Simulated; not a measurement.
# CHSi (doublet): from Hartree-Fock to the top rungs at distance C2–H3 = 3.579 Å, 6-31G

Aim: climb from Hartree-Fock through coupled cluster and multireference methods for CHSi (doublet) at one geometry and basis, and see what each rung misses.

Computed with an electronic-structure code, Gaussian basis. Level: 6-31G, core rule «outside noble gas», up to 6 orbitals frozen.

To be run: UHF; CCSD(T) on ROHF; CCSD(T) on UHF; BCCD(T) on ROHF; CISD; CCSDT(Q) on ROHF; CCSDT(Q) on UHF; CISDTQ; CASSCF and MRCISD+Q, 3 electrons in 3 orbitals; CASSCF and NEVPT2, 3 electrons in 3 orbitals; CASSCF and MRCISD+Q, 9 electrons in 9 orbitals; CASSCF and NEVPT2, 9 electrons in 9 orbitals; Full CI.

19 further runs of the same task are left out: 1 for a mislabelled method, 1 for a known fault of the program, 9 that didn't finish, 8 set aside as unsound or not needed.

## Step 1: What is computed

The geometry derives from a PBE0/def2-TZVP stationary point (not a proven minimum). One bond is set to the value named and the two fragments are kept rigid.

3 atoms, charge 0, spin multiplicity 2.

Atoms are counted from 1 here; the program's logs count them from 0.

Bond lengths: Si1–C2 1.682 Å.

In the tables R marks a restricted open-shell determinant and U an unrestricted one; 'pair' is the active space of 3 electrons in 3 orbitals; 'valence' is the active space of 9 electrons in 9 orbitals; energies count from the table's Hartree-Fock row.

## Step 2: UHF

in.yaml

```yaml
crystal:
  periodic: [false, false, false]
  atoms:
    - {symbol: Si, position_ang: [0.000000, 0.000000, -2.314634]}
    - {symbol: C, position_ang: [0.000000, 0.000000, -0.632183]}
    - {symbol: H, position_ang: [0.000000, 0.000000, 2.946817]}
basis:
  gaussian: {orbitals: 6-31G}
magnetization: {spin_polarized: true, initial_magnetization: 1}
hamiltonian: {xc: hf}
output: {orbitals: {seedname: orbitals}}
```

On the command line:

```console
$ dft run in.yaml --threads 1 --pin off --events-out ev --progress --plain --max-ram 2393MiB
```

The program printed:

```text
Functional definition: HF
  name "HF"
  cite "Fock, Z. Phys. 61, 126 (1930) doi:10.1007/BF01340294"
  parent pbe
  exchange = exact_x
  correlation = 0
299 factors; integrals over basis functions are off by at most 2.3e-4 eV
mean field evaluation 1: about -8891.7979 eV, gradient 1.6e1 eV
mean field evaluation 2: about -8891.8008 eV, gradient 1.6e1 eV
mean field evaluation 4: about -8896.5746 eV, gradient 3.8e0 eV
mean field evaluation 8: about -8896.9844 eV, gradient 6.5e-1 eV
mean field evaluation 16: about -8899.1468 eV, gradient 6.2e-2 eV
mean field evaluation 32: about -8899.1538 eV, gradient 1.3e-5 eV
mean field evaluation 64: about -8898.9625 eV, gradient 3.2e-1 eV
mean field evaluation 96: about -8898.1576 eV, gradient 2.2e0 eV
mean field evaluation 128: about -8896.8330 eV, gradient 8.3e0 eV
mean field evaluation 160: about -8899.9637 eV, gradient 9.3e-6 eV
mean field evaluation 192: about -8898.8719 eV, gradient 1.1e-1 eV
mean field evaluation 224: about -8898.5288 eV, gradient 4.5e-1 eV
mean field evaluation 256: about -8898.7149 eV, gradient 4.2e-1 eV
mean field evaluation 288: about -8898.3285 eV, gradient 2.6e0 eV
mean field evaluation 320: about -8894.2478 eV, gradient 7.9e0 eV
mean field evaluation 352: about -8899.9637 eV, gradient 9.3e-6 eV
mean field -8899.96369200 eV, -327.0676330688 hartree, gradient 8.6e-6 eV, S^2 2.262276; 13 other end points of the search recorded, 0 dependent functions left out
reference -8899.96369200 eV, -327.0676330688 hartree; 11, 10 occupied and 13, 14 virtual orbitals, 299 factors
Total energy: -8899.96369200 eV, -327.0676330688 hartree
```

Wall time 0.81 s (1 thread of Arm Neoverse V1, shared host).

From the report: ⟨S²⟩ of the determinant 2.262 (pure doublet: 0.75). The determinant is far from a pure spin state, so its energy mixes those of several spin states (harmless only where they are near-degenerate, as at dissociation).

## Step 3: CCSD(T) on ROHF

Edit in.yaml of step 2 so:

```diff
@@ -8,4 +8,3 @@
   gaussian: {orbitals: 6-31G}
-magnetization: {spin_polarized: true, initial_magnetization: 1}
-hamiltonian: {xc: hf}
-output: {orbitals: {seedname: orbitals}}
+magnetization: {spin_polarized: false, initial_magnetization: 1}
+correlation: {method: ccsd_t, electrons: outside_noble_gas}
```

The command is unchanged.

The program printed, cut to the lines that bear on the results:

```text
Functional definition: HF
  name "HF"
  cite "Fock, Z. Phys. 61, 126 (1930) doi:10.1007/BF01340294"
  parent pbe
[...]
299 factors; integrals over basis functions are off by at most 2.3e-4 eV
[...]
mean field -8897.39192041 eV, -326.9731222063 hartree, gradient 6.6e-7 eV, S^2 0.750000; 9 other end points of the search recorded, 0 dependent functions left out
[...]
determinant -8897.39192041 eV, -326.9731222063 hartree, with singles and doubles -8900.96027069 eV, -327.1042566604 hartree
determinant -8896.94627569 eV, -326.9567450648 hartree, with singles and doubles -8902.30875232 eV, -327.1538124462 hartree
determinant -8894.11075877 eV, -326.8525417400 hartree, with singles and doubles -8901.39222079 eV, -327.1201305338 hartree
determinant -8894.11075877 eV, -326.8525417398 hartree, with singles and doubles -8901.39221997 eV, -327.1201305034 hartree
determinant -8896.94627569 eV, -326.9567450648 hartree, with singles and doubles -8902.31244504 eV, -327.1539481511 hartree
determinant -8894.11075877 eV, -326.8525417400 hartree, with singles and doubles -8902.87949288 eV, -327.1747867750 hartree
unrestricted determinant -8899.96369200 eV, -327.0676330688 hartree, S^2 2.2623
6 core orbitals not correlated: weight in the atoms' cores, before any rotation towards them, 1.000 or more for the frozen orbitals, at most 0.000 for the correlated occupied ones
reference -8894.11075877 eV, -326.8525417400 hartree; 5, 4 occupied and 13, 14 virtual orbitals, 299 factors
second order -6.85331858 eV of doubles, -0.02418733 eV of singles
cycle   1  -8.76873374 eV  change    3.8e-7 eV  update   1.8e-6
cycle   2  -8.76873237 eV  change    1.4e-6 eV  update   1.6e-6
perturbative correction -0.18516688 eV, -0.0068047571 hartree
WARN: these amplitudes may be one of several solutions (largest doubles amplitude 0.16, level shift 9.52 eV)
Total energy: -8903.06465801 eV, -327.1815914680 hartree
```

Wall time 2.3 s (1 thread of Arm Neoverse V1, shared host).

From the report: correlation -8.9539 eV; T1 0.316; largest double amplitude 0.16. The report flags that the cluster equations may have other roots.

## Step 4: CCSD(T) on UHF

Edit in.yaml of step 3 so:

```diff
@@ -8,3 +8,3 @@
   gaussian: {orbitals: 6-31G}
-magnetization: {spin_polarized: false, initial_magnetization: 1}
+magnetization: {spin_polarized: true, initial_magnetization: 1}
 correlation: {method: ccsd_t, electrons: outside_noble_gas}
```

Same command.

The program printed, cut to the lines that bear on the results:

```text
Functional definition: HF
  name "HF"
  cite "Fock, Z. Phys. 61, 126 (1930) doi:10.1007/BF01340294"
  parent pbe
[...]
299 factors; integrals over basis functions are off by at most 2.3e-4 eV
[...]
mean field -8899.96369200 eV, -327.0676330688 hartree, gradient 2.3e-6 eV, S^2 2.262276; 34 other end points of the search recorded, 0 dependent functions left out
determinant -8899.96369200 eV, -327.0676330688 hartree, with singles and doubles -8902.90814944 eV, -327.1758398841 hartree
determinant -8899.15379844 eV, -327.0378700297 hartree, with singles and doubles -8902.08358838 eV, -327.1455378241 hartree
determinant -8899.14691078 eV, -327.0376169127 hartree, with singles and doubles -8902.07812336 eV, -327.1453369883 hartree
determinant -8898.97252353 eV, -327.0312082994 hartree, with singles and doubles -8902.50417545 eV, -327.1609941136 hartree
[...]
determinant -8898.63981332 eV, -327.0189814249 hartree, with singles and doubles -8902.51810319 eV, -327.1615059487 hartree
determinant -8898.63795770 eV, -327.0189132319 hartree, with singles and doubles -8902.51003437 eV, -327.1612094250 hartree
determinant -8898.62947553 eV, -327.0186015179 hartree, with singles and doubles -8902.50885986 eV, -327.1611662626 hartree
determinant -8898.62786951 eV, -327.0185424980 hartree, with singles and doubles -8902.50116817 eV, -327.1608835983 hartree
6 core orbitals not correlated: weight in the atoms' cores, before any rotation towards them, 1.000 or more for the frozen orbitals, at most 0.000 for the correlated occupied ones
reference -8899.96369200 eV, -327.0676330688 hartree; 5, 4 occupied and 13, 14 virtual orbitals, 299 factors
second order -1.91637908 eV of doubles, -0.00000000 eV of singles
cycle   1  -2.96552759 eV  change    2.8e-6 eV  update   4.5e-6
perturbative correction -0.11039025 eV, -0.0040567668 hartree
Total energy: -8903.03960984 eV, -327.1806709644 hartree
```

Wall time 4.8 s (1 thread of Arm Neoverse V1, shared host).

From the report: ⟨S²⟩ of the determinant 2.262 (pure doublet: 0.75); correlation -3.0759 eV; T1 0.089; largest double amplitude 0.17. The determinant is far from a pure spin state, so its energy mixes those of several spin states (harmless only where they are near-degenerate, as at dissociation).

## Step 5: BCCD(T) on ROHF

Edit in.yaml of step 4 so:

```diff
@@ -8,3 +8,3 @@
   gaussian: {orbitals: 6-31G}
-magnetization: {spin_polarized: true, initial_magnetization: 1}
-correlation: {method: ccsd_t, electrons: outside_noble_gas}
+magnetization: {spin_polarized: false, initial_magnetization: 1}
+correlation: {method: bccd_t, electrons: outside_noble_gas}
```

Launched as before.

The program printed, cut to the lines that bear on the results:

```text
Functional definition: HF
  name "HF"
  cite "Fock, Z. Phys. 61, 126 (1930) doi:10.1007/BF01340294"
  parent pbe
[...]
299 factors; integrals over basis functions are off by at most 2.3e-4 eV
[...]
mean field -8897.39192041 eV, -326.9731222063 hartree, gradient 6.6e-7 eV, S^2 0.750000; 9 other end points of the search recorded, 0 dependent functions left out
[...]
determinant -8897.39192041 eV, -326.9731222063 hartree, with singles and doubles -8900.96027069 eV, -327.1042566604 hartree
determinant -8896.94627569 eV, -326.9567450648 hartree, with singles and doubles -8902.30875232 eV, -327.1538124462 hartree
determinant -8894.11075877 eV, -326.8525417400 hartree, with singles and doubles -8901.39222079 eV, -327.1201305338 hartree
determinant -8894.11075877 eV, -326.8525417398 hartree, with singles and doubles -8901.39221997 eV, -327.1201305034 hartree
determinant -8896.94627569 eV, -326.9567450648 hartree, with singles and doubles -8902.31244504 eV, -327.1539481511 hartree
determinant -8894.11075877 eV, -326.8525417400 hartree, with singles and doubles -8902.87949288 eV, -327.1747867750 hartree
unrestricted determinant -8899.96369200 eV, -327.0676330688 hartree, S^2 2.2623
6 core orbitals not correlated: weight in the atoms' cores, before any rotation towards them, 1.000 or more for the frozen orbitals, at most 0.000 for the correlated occupied ones
reference -8894.11075877 eV, -326.8525417400 hartree; 5, 4 occupied and 13, 14 virtual orbitals, 299 factors
second order -6.85331858 eV of doubles, -0.02418733 eV of singles
cycle   1  -9.11133848 eV  change   -3.4e-1 eV  update   9.7e-2
[...]
cycle  25  -8.76798388 eV  change    1.7e-6 eV  update   1.9e-6
perturbative correction -0.16584395 eV, -0.0060946529 hartree
WARN: these amplitudes may be one of several solutions (largest doubles amplitude 0.15, level shift 9.52 eV)
Total energy: -8903.04458660 eV, -327.1808538572 hartree
```

Wall time 2.8 s (1 thread of Arm Neoverse V1, shared host).

From the report: correlation -8.9338 eV; largest double amplitude 0.15. The report flags that the cluster equations may have other roots.

## Step 6: CISD

Edit in.yaml of step 5 so:

```diff
@@ -9,2 +9,2 @@
 magnetization: {spin_polarized: false, initial_magnetization: 1}
-correlation: {method: bccd_t, electrons: outside_noble_gas}
+correlation: {active_space: {ras: {orbitals: [4, 1, 13], electrons: 9, max_holes: 2, max_particles: 2}, fixed_orbitals: true}}
```

Launched as before.

The program printed:

```text
Functional definition: HF
  name "HF"
  cite "Fock, Z. Phys. 61, 126 (1930) doi:10.1007/BF01340294"
  parent pbe
  exchange = exact_x
  correlation = 0
299 factors; integrals over basis functions are off by at most 2.3e-4 eV
mean field evaluation 1: about -8892.4318 eV, gradient 2.0e1 eV
mean field evaluation 2: about -8892.4346 eV, gradient 2.0e1 eV
mean field evaluation 4: about -8896.2633 eV, gradient 5.8e0 eV
mean field evaluation 8: about -8896.9368 eV, gradient 7.4e-1 eV
mean field evaluation 16: about -8897.0036 eV, gradient 8.7e-1 eV
mean field evaluation 32: about -8896.9430 eV, gradient 1.0e-2 eV
mean field evaluation 64: about -8896.9494 eV, gradient 2.5e-1 eV
mean field evaluation 96: about -8895.4239 eV, gradient 7.2e0 eV
mean field evaluation 128: about -8896.9463 eV, gradient 3.3e-4 eV
mean field -8897.39192041 eV, -326.9731222063 hartree, gradient 6.6e-7 eV, S^2 0.750000; 8 other end points of the search recorded, 0 dependent functions left out
reference -8897.39192041 eV, -326.9731222063 hartree; 11, 10 occupied and 13, 14 virtual orbitals, 299 factors
state -8900.86510788 eV, -327.1007594915 hartree
Total energy: -8900.86510788 eV, -327.1007594915 hartree
```

Run time: 0.87 s. Hardware: 1 thread of Arm Neoverse V1, shared host.

From the report: 1,712 determinants.

## Step 7: CCSDT(Q) on ROHF

Edit in.yaml of step 6 so:

```diff
@@ -9,2 +9,2 @@
 magnetization: {spin_polarized: false, initial_magnetization: 1}
-correlation: {active_space: {ras: {orbitals: [4, 1, 13], electrons: 9, max_holes: 2, max_particles: 2}, fixed_orbitals: true}}
+correlation: {method: ccsdt_q, electrons: outside_noble_gas}
```

The command is unchanged.

The program printed, cut to the lines that bear on the results:

```text
Functional definition: HF
  name "HF"
  cite "Fock, Z. Phys. 61, 126 (1930) doi:10.1007/BF01340294"
  parent pbe
[...]
499 factors; integrals over basis functions are off by at most 6.2e-8 eV
[...]
mean field -8897.39201041 eV, -326.9731255138 hartree, gradient 6.9e-7 eV, S^2 0.750000; 9 other end points of the search recorded, 0 dependent functions left out
[...]
determinant -8897.39201041 eV, -326.9731255138 hartree, with singles and doubles -8900.96036656 eV, -327.1042601835 hartree
determinant -8896.94637619 eV, -326.9567487581 hartree, with singles and doubles -8902.30884893 eV, -327.1538159965 hartree
determinant -8894.11082779 eV, -326.8525442763 hartree, with singles and doubles -8901.39230306 eV, -327.1201335572 hartree
determinant -8896.94637619 eV, -326.9567487581 hartree, with singles and doubles -8902.31253865 eV, -327.1539515911 hartree
determinant -8894.11082779 eV, -326.8525442763 hartree, with singles and doubles -8902.87958975 eV, -327.1747903346 hartree
unrestricted determinant -8899.96378001 eV, -327.0676363031 hartree, S^2 2.2623
6 core orbitals not correlated: weight in the atoms' cores, before any rotation towards them, 1.000 or more for the frozen orbitals, at most 0.000 for the correlated occupied ones
reference -8894.11082779 eV, -326.8525442764 hartree; 5, 4 occupied and 13, 14 virtual orbitals, 499 factors
second order -6.85341794 eV of doubles, -0.02418699 eV of singles
cycle   1  -8.76875507 eV  change    6.9e-6 eV  update   4.1e-2
[...]
cycle  49  -8.96301186 eV  change    4.8e-8 eV  update   2.9e-7
perturbative correction -0.05464284 eV, -0.0020080874 hartree
WARN: these amplitudes may be one of several solutions (largest doubles amplitude 0.23, level shift 9.52 eV)
Total energy: -8903.12848249 eV, -327.1839369744 hartree
```

Wall time 11 s (1 thread of Arm Neoverse V1, shared host).

From the report: correlation -9.0177 eV; T1 0.276; largest double amplitude 0.23. The report flags that the cluster equations may have other roots.

## Step 8: CCSDT(Q) on UHF

Edit in.yaml of step 7 so:

```diff
@@ -8,3 +8,3 @@
   gaussian: {orbitals: 6-31G}
-magnetization: {spin_polarized: false, initial_magnetization: 1}
+magnetization: {spin_polarized: true, initial_magnetization: 1}
 correlation: {method: ccsdt_q, electrons: outside_noble_gas}
```

The command is unchanged.

The program printed, cut to the lines that bear on the results:

```text
Functional definition: HF
  name "HF"
  cite "Fock, Z. Phys. 61, 126 (1930) doi:10.1007/BF01340294"
  parent pbe
[...]
499 factors; integrals over basis functions are off by at most 6.2e-8 eV
[...]
mean field -8899.96378001 eV, -327.0676363031 hartree, gradient 2.5e-6 eV, S^2 2.262274; 34 other end points of the search recorded, 0 dependent functions left out
determinant -8899.96378001 eV, -327.0676363031 hartree, with singles and doubles -8902.90824374 eV, -327.1758433496 hartree
determinant -8899.15388235 eV, -327.0378731133 hartree, with singles and doubles -8902.08367304 eV, -327.1455409350 hartree
determinant -8899.14702177 eV, -327.0376209917 hartree, with singles and doubles -8902.07821818 eV, -327.1453404727 hartree
determinant -8898.97262608 eV, -327.0312120683 hartree, with singles and doubles -8902.50427742 eV, -327.1609978609 hartree
[...]
determinant -8898.63805688 eV, -327.0189168768 hartree, with singles and doubles -8902.51013239 eV, -327.1612130271 hartree
determinant -8898.62958777 eV, -327.0186056429 hartree, with singles and doubles -8902.50897039 eV, -327.1611703245 hartree
determinant -8898.62798250 eV, -327.0185466503 hartree, with singles and doubles -8902.50127894 eV, -327.1608876688 hartree
6 core orbitals not correlated: weight in the atoms' cores, before any rotation towards them, 1.000 or more for the frozen orbitals, at most 0.000 for the correlated occupied ones
reference -8899.96378001 eV, -327.0676363031 hartree; 5, 4 occupied and 13, 14 virtual orbitals, 499 factors
second order -1.91639753 eV of doubles, -0.00000000 eV of singles
cycle   1  -2.25974138 eV  change   -3.4e-1 eV  update   9.7e-2
[...]
cycle  54  -3.11793536 eV  change    2.1e-7 eV  update   9.6e-7
perturbative correction -0.01898640 eV, -0.0006977373 hartree
Total energy: -8903.10070176 eV, -327.1829160514 hartree
```

Wall time 9.5 s (1 thread of Arm Neoverse V1, shared host).

From the report: ⟨S²⟩ of the determinant 2.262 (pure doublet: 0.75); correlation -3.1369 eV; T1 0.093; largest double amplitude 0.19. The determinant is far from a pure spin state, so its energy mixes those of several spin states (harmless only where they are near-degenerate, as at dissociation).

## Step 9: CISDTQ

Edit in.yaml of step 8 so:

```diff
@@ -8,3 +8,3 @@
   gaussian: {orbitals: 6-31G}
-magnetization: {spin_polarized: true, initial_magnetization: 1}
-correlation: {method: ccsdt_q, electrons: outside_noble_gas}
+magnetization: {spin_polarized: false, initial_magnetization: 1}
+correlation: {active_space: {ras: {orbitals: [4, 1, 13], electrons: 9, max_holes: 4, max_particles: 4}, fixed_orbitals: true}}
```

Launched as before.

The program printed:

```text
Functional definition: HF
  name "HF"
  cite "Fock, Z. Phys. 61, 126 (1930) doi:10.1007/BF01340294"
  parent pbe
  exchange = exact_x
  correlation = 0
299 factors; integrals over basis functions are off by at most 2.3e-4 eV
mean field evaluation 1: about -8892.4318 eV, gradient 2.0e1 eV
mean field evaluation 2: about -8892.4346 eV, gradient 2.0e1 eV
mean field evaluation 4: about -8896.2633 eV, gradient 5.8e0 eV
mean field evaluation 8: about -8896.9368 eV, gradient 7.4e-1 eV
mean field evaluation 16: about -8897.0036 eV, gradient 8.7e-1 eV
mean field evaluation 32: about -8896.9430 eV, gradient 1.0e-2 eV
mean field evaluation 64: about -8896.9494 eV, gradient 2.5e-1 eV
mean field evaluation 96: about -8895.4239 eV, gradient 7.2e0 eV
mean field evaluation 128: about -8896.9463 eV, gradient 3.3e-4 eV
mean field -8897.39192041 eV, -326.9731222063 hartree, gradient 6.6e-7 eV, S^2 0.750000; 8 other end points of the search recorded, 0 dependent functions left out
reference -8897.39192041 eV, -326.9731222063 hartree; 11, 10 occupied and 13, 14 virtual orbitals, 299 factors
state -8903.01590007 eV, -327.1797996467 hartree
Total energy: -8903.01590007 eV, -327.1797996467 hartree
```

It took 11 s on 1 thread of Arm Neoverse V1, shared host.

From the report: 253,844 determinants.

## Step 10: CASSCF and MRCISD+Q, 3 electrons in 3 orbitals

Edit in.yaml of step 9 so:

```diff
@@ -9,2 +9,2 @@
 magnetization: {spin_polarized: false, initial_magnetization: 1}
-correlation: {active_space: {ras: {orbitals: [4, 1, 13], electrons: 9, max_holes: 4, max_particles: 4}, fixed_orbitals: true}}
+correlation: {method: fic_mrcisd_q, electrons: outside_noble_gas, active_space: {window: {electrons: 3, orbitals: 3}}}
```

The command is unchanged.

The program printed, cut to the lines that bear on the results:

```text
Functional definition: HF
  name "HF"
  cite "Fock, Z. Phys. 61, 126 (1930) doi:10.1007/BF01340294"
  parent pbe
[...]
299 factors; integrals over basis functions are off by at most 2.3e-4 eV
[...]
mean field -8897.39192041 eV, -326.9731222063 hartree, gradient 6.6e-7 eV, S^2 0.750000; 8 other end points of the search recorded, 0 dependent functions left out
reference -8897.39192041 eV, -326.9731222063 hartree; 11, 10 occupied and 13, 14 virtual orbitals, 299 factors
state -8899.32836023 eV, -327.0442850569 hartree
contracted CI cycle   1: correlation 0.00000000 eV, 0.0000000000 hartree, residual 1.15e1 eV
contracted CI cycle   2: correlation -3.02537768 eV, -0.1111805790 hartree, residual 2.63e0 eV
contracted CI cycle   3: correlation -3.26615697 eV, -0.1200290548 hartree, residual 1.21e0 eV
contracted CI cycle   4: correlation -3.30950598 eV, -0.1216221015 hartree, residual 4.87e-1 eV
[...]
contracted CI cycle  10: correlation -2.63720197 eV, -0.0969153847 hartree, residual 9.15e-2 eV
contracted CI cycle  11: correlation -2.63751701 eV, -0.0969269622 hartree, residual 4.50e-2 eV
contracted CI cycle  12: correlation -2.63760682 eV, -0.0969302629 hartree, residual 3.32e-2 eV
contracted CI cycle  13: correlation -2.63768659 eV, -0.0969331942 hartree, residual 3.50e-2 eV
contracted CI cycle  14: correlation -2.63773996 eV, -0.0969351555 hartree, residual 2.09e-2 eV
contracted CI cycle  15: correlation -2.63775135 eV, -0.0969355741 hartree, residual 8.74e-3 eV
contracted CI cycle  16: correlation -2.63775323 eV, -0.0969356434 hartree, residual 3.02e-3 eV
contracted CI cycle  17: correlation -2.63775348 eV, -0.0969356524 hartree, residual 1.13e-3 eV
state -8898.20190815 eV, -327.0028887066 hartree; corrected -8901.20708219 eV, -327.1133268156 hartree
state -8899.32836023 eV, -327.0442850569 hartree; corrected -8903.12680005 eV, -327.1838751457 hartree
[...]
Total energy: -8903.12680005 eV, -327.1838751457 hartree
```

It took 1.4 s on 1 thread of Arm Neoverse V1, shared host.

From the report: 5 determinants; active occupations 1.07, 1.00, 0.93.

(Part 1 of 2 ends here.)
